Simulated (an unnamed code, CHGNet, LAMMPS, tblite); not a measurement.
# How well does each level of theory give the lattice constant a of wurtzite GaN?

Reference value: 3.189 Å (measured, room temperature, not corrected to a static lattice; as tabulated in Lucero et al. (2012), arXiv:1111.4515).

| level (code) | value (Å) | difference (%) |
|---|---|---|
| ionic model zapol1997 (shell model, LAMMPS) | 3.227 | +1.19 |
| GFN2-xTB (tblite) | 3.128 | -1.91 |
| CHGNet 0.3.0 | 3.218 | +0.91 |
| LDA (unnamed code) | 3.152 | -1.16 |
| PBE (unnamed code) | 3.218 | +0.91 |
| PBEsol (unnamed code) | 3.183 | -0.19 |
| PBE-D3(BJ) (unnamed code) | 3.197 | +0.25 |
| PBE-D4 (unnamed code) | 3.185 | -0.13 |
| rVV10 (unnamed code) | 3.233 | +1.38 |
| r²SCAN (unnamed code) | 3.183 | -0.19 |
| HSE06 (unnamed code) | 3.185 | -0.13 |
| PBE0 (unnamed code) | 3.184 | -0.16 |

Leaving aside ionic model zapol1997 (such potentials are often fitted to it): The reference is not for a static lattice or low temperature, so close values are not ranked against it. Off by more than 1.25 %, or 1.75 % on the side where a correction would as a rule narrow the miss (bounds picked here): GFN2-xTB (-1.91 %), rVV10 (+1.38 %).

The measured value isn't corrected to a static lattice, so vibrations enter the comparison.  GFN2-xTB: the method was fitted mainly to molecules. GFN2-xTB: the run uses a supercell at the zone centre in place of a k mesh. Cutoffs and k meshes differ between the levels. The unnamed code's density-functional and Hartree–Fock values are scalar-relativistic unless marked +SOC, with PAW data made under PBE.

Empirical potentials (ionic model zapol1997) are fitted to chosen data: where that held the value shown, agreement is built in, and what lay outside the fit can be far off. Machine-learned potentials (CHGNet 0.3.0) are trained on DFT data: a solid inside that data is no test of them.

Differences are worked out from the printed values.

The unnamed code is an electronic-structure program.
